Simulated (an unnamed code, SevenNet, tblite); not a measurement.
**2H WS2, lattice parameter c**

Reference value: 12.323 Å (measured, 300 K, not corrected to a static lattice; as tabulated in arXiv:1605.07067).

```json
[
 {"level (code)": "IPEA1-xTB (tblite)", "value (Å)": "10.913", "difference (%)": "-11.4"},
 {"level (code)": "SevenNet-0 (SevenNet)", "value (Å)": "15.635", "difference (%)": "+27"},
 {"level (code)": "LDA (unnamed code)", "value (Å)": "12.158", "difference (%)": "-1.34"},
 {"level (code)": "PBE (unnamed code)", "value (Å)": "14.888", "difference (%)": "+21"},
 {"level (code)": "PBE-D3(BJ) (unnamed code)", "value (Å)": "12.142", "difference (%)": "-1.47"},
 {"level (code)": "r²SCAN+rVV10 (unnamed code)", "value (Å)": "12.491", "difference (%)": "+1.36"},
 {"level (code)": "HSE06 (unnamed code)", "value (Å)": "14.262", "difference (%)": "+15.7"}
]
```

Leaving aside IPEA1-xTB, which was not fitted for structures: The reference is not for a static lattice or low temperature, so close values are not ranked against it. Off by more than 1.75 % (a bound picked here): SevenNet-0 (+27 %), PBE (+21 %), HSE06 (+15.7 %). PBE and HSE06 lack the dispersion attraction that holds the layers together, so the layers are barely bound and c comes out far too long. With such weak binding, c is soft and these two values are rough.

The reference has no zero-point or thermal correction, while the calculations are for a static lattice, so the differences are not the levels' errors alone. A static lattice is as a rule a little smaller than the measured one.  Density-functional levels without +SOC have no spin–orbit coupling. IPEA1-xTB: this parameter set was refitted to ionisation energies, not structures. IPEA1-xTB: the run uses a supercell at the zone centre in place of a k mesh. SevenNet-0: the cell moved over 20 % in volume from its start. LDA, PBE, HSE06: the cell comes from a level without a dispersion term, which matters for the spacing of layers, chains or molecules. Cutoffs and k meshes differ between the levels. The unnamed code's density-functional and Hartree–Fock values are scalar-relativistic unless marked +SOC, with PAW data made under PBE.

Machine-learned potentials (SevenNet-0) are trained on DFT data, which may include these solids.

Differences are worked out from the printed values.

The unnamed code is a first-principles code.
